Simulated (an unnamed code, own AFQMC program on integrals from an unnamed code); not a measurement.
# CH3Si (doublet): AFQMC on the coupled-cluster ladder at distance Si1–C2 = 3.511 Å, cc-pVDZ

Aim: compute CH3Si (doublet) with auxiliary-field quantum Monte Carlo on the same integrals as coupled cluster, and set the energies side by side.

The runs use the unnamed code, Gaussian basis, and an in-house AFQMC program on its integrals; all values are calculated; cc-pVDZ, frozen cores.

Plan: PBE (unrestricted); r2SCAN (unrestricted); PBE0 (unrestricted); B3LYP (unrestricted); wB97M-V (unrestricted); B2PLYP (unrestricted); CCSD(T) on UHF; Phaseless AFQMC, CISD trial on UHF; CCSD(T) on ROHF; Phaseless AFQMC, CISD trial on ROHF.

2 further runs of the same task are left out: 1 for a known fault of the program, 1 that didn't finish.

## 1. The geometry

The geometry derives from a PBE0/def2-TZVP stationary point (not a proven minimum). One bond is set to the value named and the two fragments are kept rigid.

5 atoms, charge 0, spin multiplicity 2.

Atoms are counted from 1 here; the program's logs count them from 0.

Bond lengths: Si1–H3 1.488 Å, Si1–H4 1.488 Å, Si1–H5 1.492 Å. Angles: H3–Si1–H4 109.7°, H3–Si1–H5 110.2°, H4–Si1–H5 110.2°.

## 2. PBE (unrestricted)

in.yaml

```yaml
crystal:
  periodic: [false, false, false]
  atoms:
    - {symbol: Si, position_ang: [-0.009033, 0.000000, 0.944278]}
    - {symbol: C, position_ang: [0.040080, -0.000002, -2.566378]}
    - {symbol: H, position_ang: [0.624138, -1.216386, 1.521392]}
    - {symbol: H, position_ang: [0.624333, 1.216284, 1.521393]}
    - {symbol: H, position_ang: [-1.474368, 0.000118, 1.226785]}
basis:
  gaussian: {orbitals: cc-pVDZ}
magnetization: {spin_polarized: true, initial_magnetization: 1}
hamiltonian: {xc: {name: PBE}}
output: {orbitals: {seedname: orbitals}}
```

Command:

```bash
$ dft run in.yaml --threads 1 --pin off --events-out ev --progress --plain --max-ram 1382MiB
```

What it wrote:

```text
Functional definition: PBE
  name "PBE"
  cite "Perdew, Burke & Ernzerhof, Phys. Rev. Lett. 77, 3865 (1996) doi:10.1103/PhysRevLett.77.3865"
  parent pbe
  parameter kappa = 0.804
  parameter beta = 0.06672455060314922
  exchange = pbe_x(kappa = kappa, mu = beta*pi^2/3)
  correlation = pbe_c(beta = beta)
592 factors; their error is unknown
mean field evaluation 1: about -8947.5933 eV, gradient 9.6e0 eV
mean field evaluation 2: about -8937.4350 eV, gradient 2.5e1 eV
mean field evaluation 4: about -8947.3186 eV, gradient 1.0e1 eV
mean field evaluation 8: about -8948.8220 eV, gradient 3.7e-1 eV
mean field evaluation 16: about -8948.8285 eV, gradient 6.5e-2 eV
mean field evaluation 32: about -8948.8159 eV, gradient 1.8e-1 eV
mean field evaluation 64: about -8946.9985 eV, gradient 6.8e0 eV
mean field evaluation 96: about -8948.2837 eV, gradient 4.4e-1 eV
mean field evaluation 128: about -8948.8318 eV, gradient 3.8e-2 eV
mean field evaluation 160: about -8948.8329 eV, gradient 2.2e-2 eV
mean field -8948.83310259 eV, -328.8635507833 hartree, gradient 2.2e-6 eV, S^2 1.496140; 16 other end points of the search recorded, 0 dependent functions left out
reference -8948.83313456 eV, -328.8635519582 hartree; 12, 11 occupied and 35, 36 virtual orbitals, 592 factors
Total energy: -8948.83313456 eV, -328.8635519582 hartree
```

Run time: 11 s. Hardware: 1 thread of Arm Neoverse V2, shared host.

From the report: ⟨S²⟩ of the determinant 1.496 (pure doublet: 0.75). The determinant is far from a pure spin state, so its energy mixes those of several spin states (harmless only where they are near-degenerate, as at dissociation).

## 3. r2SCAN (unrestricted)

in.yaml, as its differences from that of step 2:

```diff
@@ -11,3 +11,2 @@
 magnetization: {spin_polarized: true, initial_magnetization: 1}
-hamiltonian: {xc: {name: PBE}}
-output: {orbitals: {seedname: orbitals}}
+hamiltonian: {xc: {name: r2SCAN}}
```

Launched as before.

What it wrote (excerpt; [...] marks lines left out):

```text
Functional definition: r2SCAN
  name "r2SCAN"
  cite "Furness, Kaplan, Ning, Perdew & Sun, J. Phys. Chem. Lett. 11, 8208 (2020) doi:10.1021/acs.jpclett.0c02405"
  cite "Furness, Kaplan, Ning, Perdew & Sun, J. Phys. Chem. Lett. 11, 9248 (2020) doi:10.1021/acs.jpclett.0c03077"
  parent r2scan
[...]
592 factors; their error is unknown
[...]
mean field -8953.32706780 eV, -329.0287009586 hartree, gradient 1.0e-5 eV, S^2 1.630420; 17 other end points of the search recorded, 0 dependent functions left out
reference -8953.32707801 eV, -329.0287013338 hartree; 12, 11 occupied and 35, 36 virtual orbitals, 592 factors
Total energy: -8953.32707801 eV, -329.0287013338 hartree
```

Wall time 65 s (1 thread of Arm Neoverse V2, shared host).

From the report: ⟨S²⟩ of the determinant 1.630 (pure doublet: 0.75). The determinant is far from a pure spin state, so its energy mixes those of several spin states (harmless only where they are near-degenerate, as at dissociation).

## 4. PBE0 (unrestricted)

in.yaml, as its differences from that of step 3:

```diff
@@ -11,2 +11,3 @@
 magnetization: {spin_polarized: true, initial_magnetization: 1}
-hamiltonian: {xc: {name: r2SCAN}}
+hamiltonian: {xc: {name: PBE0}}
+output: {orbitals: {seedname: orbitals}}
```

Launched as before.

What it wrote (excerpt; [...] marks lines left out):

```text
Functional definition: PBE0
  name "PBE0"
  cite "Adamo & Barone, J. Chem. Phys. 110, 6158 (1999) doi:10.1063/1.478522"
  cite "Perdew, Burke & Ernzerhof, Phys. Rev. Lett. 77, 3865 (1996) doi:10.1103/PhysRevLett.77.3865"
  parent pbe
[...]
444 factors; integrals over basis functions are off by at most 1.2e-3 eV
[...]
mean field -8949.91274970 eV, -328.9032270826 hartree, gradient 3.7e-6 eV, S^2 1.595950; 10 other end points of the search recorded, 0 dependent functions left out
reference -8949.91277408 eV, -328.9032279788 hartree; 12, 11 occupied and 35, 36 virtual orbitals, 444 factors
Total energy: -8949.91277408 eV, -328.9032279788 hartree
```

Run time: 15 s. Hardware: 1 thread of Arm Neoverse V2, shared host.

From the report: ⟨S²⟩ of the determinant 1.596 (pure doublet: 0.75). The determinant is far from a pure spin state, so its energy mixes those of several spin states (harmless only where they are near-degenerate, as at dissociation).

## 5. B3LYP (unrestricted)

in.yaml, as its differences from that of step 4:

```diff
@@ -11,3 +11,2 @@
 magnetization: {spin_polarized: true, initial_magnetization: 1}
-hamiltonian: {xc: {name: PBE0}}
-output: {orbitals: {seedname: orbitals}}
+hamiltonian: {xc: {name: B3LYP}}
```

Launched as before.

What it wrote (excerpt; [...] marks lines left out):

```text
Functional definition: B3LYP
  name "B3LYP"
  cite "Stephens, Devlin, Chabalowski & Frisch, J. Phys. Chem. 98, 11623 (1994) doi:10.1021/j100096a001"
  cite "Becke, Phys. Rev. A 38, 3098 (1988) doi:10.1103/PhysRevA.38.3098"
  cite "Lee, Yang & Parr, Phys. Rev. B 37, 785 (1988) doi:10.1103/PhysRevB.37.785"
  cite "Vosko, Wilk & Nusair, Can. J. Phys. 58, 1200 (1980) doi:10.1139/p80-159"
[...]
444 factors; integrals over basis functions are off by at most 1.2e-3 eV
[...]
mean field -8955.47592941 eV, -329.1076701663 hartree, gradient 5.4e-6 eV, S^2 1.551926; 10 other end points of the search recorded, 0 dependent functions left out
reference -8955.47615492 eV, -329.1076784536 hartree; 12, 11 occupied and 35, 36 virtual orbitals, 444 factors
Total energy: -8955.47615492 eV, -329.1076784536 hartree
```

It took 14 s on 1 thread of Arm Neoverse V2, shared host.

From the report: ⟨S²⟩ of the determinant 1.552 (pure doublet: 0.75). The determinant is far from a pure spin state, so its energy mixes those of several spin states (harmless only where they are near-degenerate, as at dissociation).

## 6. wB97M-V (unrestricted)

in.yaml, as its differences from that of step 5:

```diff
@@ -11,2 +11,3 @@
 magnetization: {spin_polarized: true, initial_magnetization: 1}
-hamiltonian: {xc: {name: B3LYP}}
+hamiltonian: {xc: {name: wB97M-V}}
+output: {orbitals: {seedname: orbitals}}
```

Launched as before.

What it wrote (excerpt; [...] marks lines left out):

```text
Functional definition: wB97M-V
  name "wB97M-V"
  cite "Mardirossian & Head-Gordon, J. Chem. Phys. 144, 214110 (2016) doi:10.1063/1.4952647"
  cite "Becke, J. Chem. Phys. 107, 8554 (1997) doi:10.1063/1.475007"
  cite "Vydrov & Van Voorhis, J. Chem. Phys. 133, 244103 (2010) doi:10.1063/1.3521275"
  # Of w^i u^j: cxij and so on, Table III.
[...]
  gx(w, u) = 1 - cx + cx01*u + cx10*w
  gss(w, u) = css00 + css04*u^4 + css10*w + css20*w^2 + css43*w^4*u^3
  gos(w, u) = cos00 + cos10*w + (cos20 + cos21*u)*w^2 + (cos60 + cos61*u)*w^6
[...]
      + integral(e_c_pw_mod_opposite_spin*gos(b97_w_opposite, b97_u_opposite)) + vv10(b, c)
444 factors; integrals over basis functions are off by at most 1.2e-3 eV
162 factors; integrals over basis functions are off by at most 4.6e-5 eV
[...]
mean field -8953.33421457 eV, -329.0289635977 hartree, gradient 1.5e-6 eV, S^2 1.596467; 7 other end points of the search recorded, 0 dependent functions left out
reference -8953.33425166 eV, -329.0289649605 hartree; 12, 11 occupied and 35, 36 virtual orbitals, 444 factors
Total energy: -8953.33425166 eV, -329.0289649605 hartree
```

Run time: 31 s. Hardware: 1 thread of Arm Neoverse V2, shared host.

From the report: ⟨S²⟩ of the determinant 1.596 (pure doublet: 0.75). The determinant is far from a pure spin state, so its energy mixes those of several spin states (harmless only where they are near-degenerate, as at dissociation).

## 7. B2PLYP (unrestricted)

in.yaml, as its differences from that of step 6:

```diff
@@ -11,3 +11,3 @@
 magnetization: {spin_polarized: true, initial_magnetization: 1}
-hamiltonian: {xc: {name: wB97M-V}}
-output: {orbitals: {seedname: orbitals}}
+hamiltonian: {xc: {name: B2PLYP}}
+correlation: {electrons: outside_noble_gas}
```

The command is unchanged.

What it wrote (excerpt; [...] marks lines left out):

```text
Functional definition: B2PLYP
  name "B2PLYP"
  cite "Grimme, J. Chem. Phys. 124, 034108 (2006) doi:10.1063/1.2148954"
  cite "Becke, Phys. Rev. A 38, 3098 (1988) doi:10.1103/PhysRevA.38.3098"
  cite "Lee, Yang & Parr, Phys. Rev. B 37, 785 (1988) doi:10.1103/PhysRevB.37.785"
[...]
444 factors; integrals over basis functions are off by at most 1.2e-3 eV
[...]
mean field -8948.73557682 eV, -328.8599667775 hartree, gradient 2.1e-10 eV, S^2 1.649578; 13 other end points of the search recorded, 0 dependent functions left out
6 core orbitals not correlated: weight in the atoms' cores, before any rotation towards them, 1.000 or more for the frozen orbitals, at most 0.000 for the correlated occupied ones
reference -8948.73572132 eV, -328.8599720874 hartree; 6, 5 occupied and 35, 36 virtual orbitals, 444 factors
second order -5.07988512 eV of doubles, -0.00000000 eV of singles
Total energy: -8950.10729030 eV, -328.9103763179 hartree
```

It took 20 s on 1 thread of Arm Neoverse V2, shared host.

From the report: ⟨S²⟩ of the determinant 1.650 (pure doublet: 0.75). The determinant is far from a pure spin state, so its energy mixes those of several spin states (harmless only where they are near-degenerate, as at dissociation).

## 8. CCSD(T) on UHF

in.yaml, as its differences from that of step 7:

```diff
@@ -11,3 +11,2 @@
 magnetization: {spin_polarized: true, initial_magnetization: 1}
-hamiltonian: {xc: {name: B2PLYP}}
-correlation: {electrons: outside_noble_gas}
+correlation: {method: ccsd_t, electrons: outside_noble_gas, hamiltonian_folder: ham}
```

Same command.

What it wrote (excerpt; [...] marks lines left out):

```text
Functional definition: HF
  name "HF"
  cite "Fock, Z. Phys. 61, 126 (1930) doi:10.1007/BF01340294"
  parent pbe
[...]
444 factors; integrals over basis functions are off by at most 1.2e-3 eV
[...]
mean field -8933.81778480 eV, -328.3117480324 hartree, gradient 5.2e-6 eV, S^2 1.706169; 32 other end points of the search recorded, 0 dependent functions left out
determinant -8933.81778480 eV, -328.3117480324 hartree, with singles and doubles -8939.16447390 eV, -328.5082352326 hartree
determinant -8933.81546561 eV, -328.3116628035 hartree, with singles and doubles -8939.16373508 eV, -328.5082080814 hartree
determinant -8933.80437609 eV, -328.3112552712 hartree, with singles and doubles -8939.12194431 eV, -328.5066722990 hartree
determinant -8933.19895400 eV, -328.2890064198 hartree, with singles and doubles -8938.68306417 eV, -328.4905437512 hartree
[...]
determinant -8933.17774468 eV, -328.2882269917 hartree, with singles and doubles -8938.70804286 eV, -328.4914617011 hartree
determinant -8933.17760799 eV, -328.2882219685 hartree, with singles and doubles -8938.70952004 eV, -328.4915159864 hartree
determinant -8931.35261450 eV, -328.2211546945 hartree, with singles and doubles -8939.00779048 eV, -328.5024772232 hartree
determinant -8931.35397443 eV, -328.2212046711 hartree, with singles and doubles -8938.63925405 eV, -328.4889337589 hartree
6 core orbitals not correlated: weight in the atoms' cores, before any rotation towards them, 1.000 or more for the frozen orbitals, at most 0.000 for the correlated occupied ones
reference -8933.81778480 eV, -328.3117480324 hartree; 6, 5 occupied and 35, 36 virtual orbitals, 444 factors
second order -4.02864130 eV of doubles, -0.00000000 eV of singles
cycle   1  -5.35532154 eV  change   -6.8e-7 eV  update   5.9e-6
perturbative correction -0.09982668 eV, -0.0036685628 hartree
Total energy: -8939.27293303 eV, -328.5122210319 hartree
```

It took 20 s on 1 thread of Arm Neoverse V2, shared host.

From the report: ⟨S²⟩ of the determinant 1.706 (pure doublet: 0.75); correlation -5.4551 eV; T1 0.035; largest double amplitude 0.11. The determinant is far from a pure spin state, so its energy mixes those of several spin states (harmless only where they are near-degenerate, as at dissociation).

This run also writes the integrals to the folder ham.

(Continued in part 2 of 2.)
